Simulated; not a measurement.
With the unnamed program at the LDA level (PAW), Zr in the hcp (Mg type) structure (P6_3/mmc) relaxes to a = 3.143 Å, c = 5.092 Å. Zr has 12 nearest neighbours from 3.13 Å (anticuboctahedral).

Electronic character: metallic (no gap).

The bulk modulus is 101 GPa. The relaxed-ion elastic constants in GPa are C11 = 128, C12 = 89.7, C13 = 81.0, C33 = 175, C44 = 18.0. The elastic constants imply a Debye temperature near 214 K.

Measured, for comparison: V (Å³/atom) 23.18 [static lattice; 0 K; as given in K. Lejaeghere, V. Van Speybroeck, G. Van Oost et al., Critical reviews in solid state and materials sciences (2013), arXiv:1204.2733] against 21.79; B₀ (GPa) 95.9 [static lattice; 0 K; sources disagree; as given in Vázquez-Parga, Fernández-Martínez, Viñes, J. Chem. Theory Comput. (2023), doi:10.1021/acs.jctc.3c00612] against 101; C11 (GPa) 155 [0 K or low temperature; 4 K; as given in Emmanuel Clouet, Physical Review B (2012), arXiv:1210.1082] against 128. The calculation is for a static lattice.

The LDA relaxation kept the symmetry of its start. No spin polarisation was allowed. As this level gives no gap, shear constants depend on the k-mesh and smearing (Fermi–Dirac, 0.1 eV here). Axis ratios of metals converge slowly with the k-mesh, so a and c are less sure than the volume. Spin–orbit coupling is left out wherever it is not named.

Potentials: the earlier of the program's two PAW sets. The files were generated under PBE; for other functionals the program regenerates the frozen cores, and for LDA and PBEsol the local potential too.
